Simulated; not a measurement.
# H₂O+ (doublet): one geometry, many settings at scale of all distances = 0.868

What do other methods and options give for H₂O+ (doublet) at this geometry, and how long do they take?

Program: an electronic-structure code, Gaussian basis. Level of theory: the settings change from run to run. These are calculated values, not measurements.

14 further runs of the same task are left out: 1 for a mislabelled method, 1 for a known fault of the program, 11 that didn't finish, 1 set aside as unsound or not needed.

## Step 1: The geometry

The geometry derives from a PBE0/def2-TZVP stationary point (not a proven minimum). All distances are scaled together.

3 atoms, charge 1, spin multiplicity 2.

Atoms are counted from 1 here; the program's logs count them from 0.

Bond lengths: O1–H2 0.871 Å, O1–H3 0.871 Å. Angles: H2–O1–H3 109.8°.

Coordinates:

```xyz
3
charge 1, multiplicity 2
O     0.0000   -0.0561    0.0000
H     0.0000    0.4451   -0.7127
H     0.0000    0.4451    0.7127
```

## Step 2: CCSD on ROHF/6-31++G**

in.yaml

```yaml
crystal:
  periodic: [false, false, false]
  atoms:
    - {symbol: O, position_ang: [0.000000, -0.056079, 0.000000]}
    - {symbol: H, position_ang: [0.000000, 0.445079, -0.712750]}
    - {symbol: H, position_ang: [0.000000, 0.445079, 0.712750]}
basis:
  gaussian: {orbitals: "6-31++G**"}
total_charge: 1
magnetization: {spin_polarized: false, initial_magnetization: 1}
correlation: {method: ccsd, electrons: outside_noble_gas, diis_vectors: 2}
scf: {omitted_lower_state_checks: [cluster_reference]}
```

Started as:

```sh
$ dft run in.yaml --threads 1 --pin off --events-out ev --progress --plain --max-ram 2393MiB
```

The log of the run:

```text
Functional definition: HF
  name "HF"
  cite "Fock, Z. Phys. 61, 126 (1930) doi:10.1007/BF01340294"
  parent pbe
  exchange = exact_x
  correlation = 0
these checks for a lower state are left out or cut short: cluster_reference
279 factors; integrals over basis functions are off by at most 4.7e-4 eV
mean field evaluation 1: about -2055.0346 eV, gradient 3.6e1 eV
mean field evaluation 2: about -2055.0392 eV, gradient 3.6e1 eV
mean field evaluation 4: about -2057.0544 eV, gradient 1.5e0 eV
mean field evaluation 8: about -2057.0608 eV, gradient 1.4e-4 eV
mean field -2057.06084375 eV, -75.5955916820 hartree, gradient 2.1e-6 eV, S^2 0.750000; 0 other end points of the search recorded, 0 dependent functions left out
1 core orbitals not correlated: weight in the atoms' cores, before any rotation towards them, 1.000 or more for the frozen orbitals, at most 0.000 for the correlated occupied ones
reference -2057.06084375 eV, -75.5955916820 hartree; 4, 3 occupied and 26, 27 virtual orbitals, 279 factors
second order -3.84049623 eV of doubles, -0.07766565 eV of singles
cycle   1  -4.24608010 eV  change   -3.3e-1 eV  update   3.0e-2
cycle   2  -4.33978295 eV  change   -9.4e-2 eV  update   9.5e-3
cycle   3  -4.35122833 eV  change   -1.1e-2 eV  update   3.2e-3
cycle   4  -4.35156015 eV  change   -3.3e-4 eV  update   1.2e-3
cycle   5  -4.35150673 eV  change    5.3e-5 eV  update   4.8e-4
cycle   6  -4.35152202 eV  change   -1.5e-5 eV  update   1.4e-4
cycle   7  -4.35142669 eV  change    9.5e-5 eV  update   5.8e-5
cycle   8  -4.35140656 eV  change    2.0e-5 eV  update   2.2e-5
cycle   9  -4.35139642 eV  change    1.0e-5 eV  update   9.0e-6
cycle  10  -4.35139361 eV  change    2.8e-6 eV  update   4.5e-6
Total energy: -2061.41223737 eV, -75.7555024478 hartree
Checks for a lower state left out: cluster_reference
```

Wall time 0.27 s (1 thread of AMD EPYC 7R13, shared host).

From the report: correlation -4.3514 eV; T1 0.012; largest double amplitude 0.03.

## Step 3: NEVPT4(SD)(7,4)/cc-pVDZ

in.yaml

```yaml
crystal:
  periodic: [false, false, false]
  atoms:
    - {symbol: O, position_ang: [0.000000, -0.056079, 0.000000]}
    - {symbol: H, position_ang: [0.000000, 0.445079, -0.712750]}
    - {symbol: H, position_ang: [0.000000, 0.445079, 0.712750]}
basis:
  gaussian: {orbitals: cc-pVDZ}
total_charge: 1
magnetization: {spin_polarized: false, initial_magnetization: 1}
correlation: {method: fic_nevpt4_sd, electrons: outside_noble_gas, active_space: {window: {electrons: 7, orbitals: 4}, states: [{multiplicity: 2, weights: [1, 1, 1, 1]}], root: 2}}
```

Same command.

The log of the run, shortened:

```text
Functional definition: HF
  name "HF"
  cite "Fock, Z. Phys. 61, 126 (1930) doi:10.1007/BF01340294"
  parent pbe
[...]
387 factors; integrals over basis functions are off by at most 8.2e-8 eV
[...]
mean field -2057.17778695 eV, -75.5998892654 hartree, gradient 1.1e-6 eV, S^2 0.750000; 0 other end points of the search recorded, 0 dependent functions left out
reference -2057.17778695 eV, -75.5998892654 hartree; 5, 4 occupied and 19, 20 virtual orbitals, 387 factors
state -2057.12931182 eV, -75.5981078371 hartree
state -2054.95841555 eV, -75.5183288706 hartree
state -2049.31821562 eV, -75.3110553463 hartree
state -2032.94063891 eV, -74.7091905034 hartree
state -2057.12931182 eV, -75.5981078371 hartree; corrected -2061.66154067 eV, -75.7646641751 hartree
state -2054.95841555 eV, -75.5183288706 hartree; corrected -2059.59482616 eV, -75.6887138180 hartree
state -2049.31821562 eV, -75.3110553463 hartree; corrected -2053.97055061 eV, -75.4820255037 hartree
state -2032.94063891 eV, -74.7091905034 hartree; corrected -2042.15573024 eV, -75.0478388635 hartree
WARN: the results are in doubt because a perturber of the state at -2032.94063891 eV, -74.7091905034 hartree has the amplitude 0.69; its orbitals belong in the active space
Total energy: -2053.97055061 eV, -75.4820255037 hartree
In doubt: a perturber of the state at -2032.94063891 eV, -74.7091905034 hartree has the amplitude 0.69; its orbitals belong in the active space
```

Run time: 0.36 s. Hardware: 1 thread of AMD EPYC 7R13, shared host.

From the report: 1 determinant; active occupations (of the averaged states) 1.75, 1.75, 1.75, 1.75. The program marks this result as in doubt; its last lines say why.

## Step 4: CCSD on ROHF/cc-pVDZ

in.yaml, as its differences from that of step 3:

```diff
@@ -10,2 +10,4 @@
 magnetization: {spin_polarized: false, initial_magnetization: 1}
-correlation: {method: fic_nevpt4_sd, electrons: outside_noble_gas, active_space: {window: {electrons: 7, orbitals: 4}, states: [{multiplicity: 2, weights: [1, 1, 1, 1]}], root: 2}}
+correlation: {method: ccsd, electrons: outside_noble_gas}
+accuracy: high
+output: {forces: true}
```

Same command.

The log of the run, shortened:

```text
Functional definition: HF
  name "HF"
  cite "Fock, Z. Phys. 61, 126 (1930) doi:10.1007/BF01340294"
  parent pbe
[...]
432 factors; integrals over basis functions are off by at most 2.5e-9 eV
[...]
mean field -2057.17778700 eV, -75.5998892671 hartree, gradient 9.5e-9 eV, S^2 0.750000; 1 other end points of the search recorded, 0 dependent functions left out
determinant -2057.17778700 eV, -75.5998892671 hartree, with singles and doubles -2061.67637487 eV, -75.7652093219 hartree
determinant -2055.12103741 eV, -75.5243051138 hartree, with singles and doubles -2059.60975792 eV, -75.6892625500 hartree
1 core orbitals not correlated: weight in the atoms' cores, before any rotation towards them, 1.000 or more for the frozen orbitals, at most 0.000 for the correlated occupied ones
reference -2057.17778700 eV, -75.5998892671 hartree; 4, 3 occupied and 19, 20 virtual orbitals, 432 factors
second order -3.99762986 eV of doubles, -0.08145224 eV of singles
cycle   1  -4.50180468 eV  change   -2.1e-1 eV  update   1.2e-2
[...]
cycle  17  -4.51375018 eV  change   6.6e-10 eV  update  4.2e-10
[...]
Total energy: -2061.69153718 eV, -75.7657665265 hartree
Atom 0 at     0.000000    -0.056079     0.000000 Å, force     0.000000   -10.139878    -0.000000 eV/Å
Atom 1 at     0.000000     0.445079    -0.712750 Å, force    -0.000000     5.069939    -7.480580 eV/Å
Atom 2 at     0.000000     0.445079     0.712750 Å, force    -0.000000     5.069939     7.480580 eV/Å
Dipole moment:    -0.000000     0.392657     0.000000 e Å
```

It took 0.73 s on 1 thread of AMD EPYC 7R13, shared host.

From the report: correlation -4.5138 eV; T1 0.011; largest double amplitude 0.03.

## Step 5: BCCD on UHF/def2-TZVP

in.yaml

```yaml
crystal:
  periodic: [false, false, false]
  atoms:
    - {symbol: O, position_ang: [0.000000, -0.056079, 0.000000]}
    - {symbol: H, position_ang: [0.000000, 0.445079, -0.712750]}
    - {symbol: H, position_ang: [0.000000, 0.445079, 0.712750]}
basis:
  gaussian: {orbitals: def2-TZVP}
total_charge: 1
magnetization: {spin_polarized: true, initial_magnetization: 1}
correlation: {method: bccd, electrons: valence}
scf: {omitted_lower_state_checks: [cluster_reference]}
```

Same command.

The log of the run, shortened:

```text
Functional definition: HF
  name "HF"
  cite "Fock, Z. Phys. 61, 126 (1930) doi:10.1007/BF01340294"
  parent pbe
[...]
306 factors; integrals over basis functions are off by at most 9.8e-4 eV
[...]
mean field -2058.02857942 eV, -75.6311553118 hartree, gradient 5.3e-7 eV, S^2 0.755718; 0 other end points of the search recorded, 0 dependent functions left out
1 core orbitals not correlated: weight in the atoms' cores, before any rotation towards them, 1.000 or more for the frozen orbitals, at most 0.000 for the correlated occupied ones
reference -2058.02857942 eV, -75.6311553118 hartree; 4, 3 occupied and 38, 39 virtual orbitals, 306 factors
second order -5.02252276 eV of doubles, -0.00000000 eV of singles
cycle   1  -5.35124558 eV  change   -3.3e-1 eV  update   2.8e-2
[...]
cycle   9  -5.45393476 eV  change   -2.7e-6 eV  update   3.6e-6
Total energy: -2063.48251418 eV, -75.8315837174 hartree
Checks for a lower state left out: cluster_reference
```

It took 0.82 s on 1 thread of AMD EPYC 7R13, shared host.

From the report: ⟨S²⟩ of the determinant 0.756 (pure doublet: 0.75); correlation -5.4539 eV; largest double amplitude 0.03.

## Step 6: NEVPT4(SD)(3,8)/cc-pVDZ

in.yaml

```yaml
crystal:
  periodic: [false, false, false]
  atoms:
    - {symbol: O, position_ang: [0.000000, -0.056079, 0.000000]}
    - {symbol: H, position_ang: [0.000000, 0.445079, -0.712750]}
    - {symbol: H, position_ang: [0.000000, 0.445079, 0.712750]}
basis:
  gaussian: {orbitals: cc-pVDZ, point_charges: [{charge: 1.00, position_ang: [3.465, -0.936, -0.805]}]}
total_charge: 1
magnetization: {spin_polarized: false, initial_magnetization: 1}
correlation: {method: fic_nevpt4_sd, electrons: all, active_space: {window: {electrons: 3, orbitals: 8}, states: [{multiplicity: 2, weights: [0.5, 0.5, 0.5, 0.5]}]}}
accuracy: high
```

Same command.

The log of the run, shortened:

```text
Functional definition: HF
  name "HF"
  cite "Fock, Z. Phys. 61, 126 (1930) doi:10.1007/BF01340294"
  parent pbe
[...]
432 factors; integrals over basis functions are off by at most 2.6e-9 eV
[...]
mean field -2053.45463702 eV, -75.4630660289 hartree, gradient 2.7e-8 eV, S^2 0.750000; 0 other end points of the search recorded, 0 dependent functions left out
reference -2053.45463702 eV, -75.4630660289 hartree; 5, 4 occupied and 19, 20 virtual orbitals, 432 factors
state -2054.10575904 eV, -75.4869943218 hartree
state -2052.11527627 eV, -75.4138454292 hartree
state -2038.10159250 eV, -74.8988520494 hartree
state -2037.65723294 eV, -74.8825221370 hartree
state -2054.10575904 eV, -75.4869943218 hartree; corrected -2058.02871668 eV, -75.6311603560 hartree
state -2052.11527627 eV, -75.4138454292 hartree; corrected -2055.99794687 eV, -75.5565309421 hartree
state -2038.10159250 eV, -74.8988520494 hartree; corrected -2041.92417781 eV, -75.0393294687 hartree
state -2037.65723294 eV, -74.8825221370 hartree; corrected -2041.53386086 eV, -75.0249855852 hartree
Total energy: -2049.37117556 eV, -75.3130015880 hartree
```

Wall time 3 s (1 thread of AMD EPYC 7R13, shared host); peak memory 0.27 GiB.

From the report: 224 determinants; active occupations (of the averaged states) 1.46, 1.02, 0.50, 0.01, 0.01, 0.00, 0.00, 0.00.

## Step 7: The runs in one table

Where basis and cores are those of an earlier FCI/cc-pVDZ run (-2061.7523 eV), and the state is the same kind, the miss against it is given. † marks a result that the program doubts.

| level | correlated | functions | energy (eV) | from FCI (meV) | time |
| --- | --- | --- | --- | --- | --- |
| CCSD on ROHF/6-31++G** | outside noble gas | 31 | -2061.4122 |  | 0.27 s |
| NEVPT4(SD)(7,4)/cc-pVDZ (excited root 2 of an average) † | outside noble gas | 24 | -2053.9706 |  | 0.36 s |
| CCSD on ROHF/cc-pVDZ | outside noble gas | 24 | -2061.6915 | 60.7 | 0.73 s |
| BCCD on UHF/def2-TZVP | valence | 43 | -2063.4825 |  | 0.82 s |
| NEVPT4(SD)(3,8)/cc-pVDZ (mean of several states, beside a point charge) | all | 24 | -2049.3712 |  | 3 s |

## Step 8: Results

| quantity | value |
| --- | --- |
| runs | 5 |
| quickest | CCSD on ROHF/6-31++G**, 0.27 s |
| slowest | NEVPT4(SD)(3,8)/cc-pVDZ (mean of several states, beside a point charge), 3 s |

In words: Total energies in different bases, with other cores or another treatment of relativity can't be set against each other. NEVPT4(SD)(3,8)/cc-pVDZ (mean of several states, beside a point charge) took 11 times as long as CCSD on ROHF/6-31++G**; the jobs differ in more than the method.
